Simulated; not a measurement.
For rock-salt YN, PBE (PAW) gives:

| Property | Result |
|---|---|
| equilibrium lattice constant a | 4.906 Å |
| bulk modulus | 159 GPa |
| cohesive energy | 6.43 eV/atom |
| band gap at the measured cell | 0.18 eV |
| TO(Γ) frequency | 172 cm⁻¹ |
| elastic constant C11 | 313 GPa |
| elastic constant C44 | 124 GPa |
| Voigt–Reuss–Hill shear modulus | 121 GPa |

Q: What does r²SCAN (PAW) give for the same quantities?

A: 
- lattice constant a: 4.896 Å (drops by 0.2 %)
- bulk modulus: 170 GPa (goes up by 6.9 %)
- cohesive energy: 6.41 eV/atom (is nearly the same)
- band gap at the measured cell: 0.56 eV (goes up by 0.38 eV)
- zone-centre TO phonon frequency: 198 cm⁻¹ (grows by 15 %)
- elastic constant C11: 335 GPa (increases by 7.0 %)
- elastic constant C44: 131 GPa (goes up by 5.6 %)
- Voigt–Reuss–Hill shear modulus: 129 GPa (goes up by 6.6 %)

For comparison: lattice constant a 4.877 Å (measured, temperature not stated, not corrected to a static lattice; as tabulated in Soto et al. (2007), arXiv:cond-mat/0703568).

Changes are worked out from the printed values.

The cohesive energies refer to different states of the free yttrium atom: one unpaired electron in PBE, three in r²SCAN. The real atom's ground state has one. The change in cohesive energy therefore isn't one of the solid's bonding alone.

Unless a cell is named, each level is at its own relaxed cell (PBE 14.76, r²SCAN 14.67 Å³/atom).

Levels without +SOC have no spin–orbit coupling; where heavier elements are present it shifts gaps, mostly down, and can invert bands. Density-functional gaps are differences of (generalised) Kohn–Sham levels.

The program's density-functional and Hartree–Fock values are scalar-relativistic unless marked +SOC, with PAW data made under PBE.
